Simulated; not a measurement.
Sb₂Se₃ in space group Pnma (No. 62; Pearson symbol oP20), DFT-LDA with PAW potentials, all energies at zero smearing, with the estimated change up to a 700 eV cutoff added, with one set of potentials and settings (totals compare only within such a set). Cell of 20 atoms (8 Sb, 12 Se): -115290.620 eV.

```csv
element,reference phase,E (eV/atom)
Sb,"R-3m, 2 atoms in the cell",-6335.8223
Se,"P3_121, 3 atoms in the cell",-5383.2604
```

Formation energy per atom, worked out: (-115290.620 − 8×(-6335.8223) − 12×(-5383.2604))/20 = -0.246 eV/atom (-24 kJ per mol of atoms), at 0 K, without zero-point energy or fitted corrections.

Measured, for comparison: ΔH_f (eV/atom) -0.26 [room temperature; 298 K; as given in Amanda Wang, Ryan Kingsbury, Matthew McDermott et al., Scientific Reports (2021), doi:10.1038/s41598-021-94550-5] against -0.25. The calculation is for a static lattice.

The cell was relaxed with LDA under the symmetry of its start; of distortions, only those at the zone centre were tested. A crystal of weakly bound chains computed without a dispersion correction: the cell and the soft elastic constants depend strongly on that. The references are the lowest solids computed at this level, not always the standard phases. Spin–orbit coupling is left out wherever it is not named.

Potentials: the later of the program's two PAW sets.
